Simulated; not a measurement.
LiCl (rock salt, Fm-3m), DFT-LDA with PAW potentials, all energies at zero smearing, with the estimated change up to a 700 eV cutoff added, with one set of potentials and settings (totals compare only within such a set). Cell of 2 atoms (1 Li, 1 Cl): -1249.477 eV.

```json
[
 {"element": "Li", "reference phase": "P6_3/mmc, 2 atoms in the cell", "E (eV/atom)": "-201.6436"},
 {"element": "Cl", "reference phase": "Cmce, 4 atoms in the cell", "E (eV/atom)": "-1044.0601"}
]
```

Formation energy per atom, worked out: (-1249.477 − 1×(-201.6436) − 1×(-1044.0601))/2 = -1.887 eV/atom (-182 kJ per mol of atoms), at 0 K, without zero-point energy or fitted corrections.

Measured, for comparison: ΔH_f (eV/atom) -2.12 [room temperature; 298 K; as given in Yubo Zhang, Daniil A. Kitchaev, Julia Yang et al., npj Computational Materials (2018), doi:10.1038/s41524-018-0065-z] against -1.89. The calculation is for a static lattice.

The LDA relaxation kept the symmetry of its start; phonons on a q-mesh show no instability. The references are the lowest solids computed at this level, not always the standard phases (solids in place of the gases).

Potentials: the later of the program's two PAW sets.
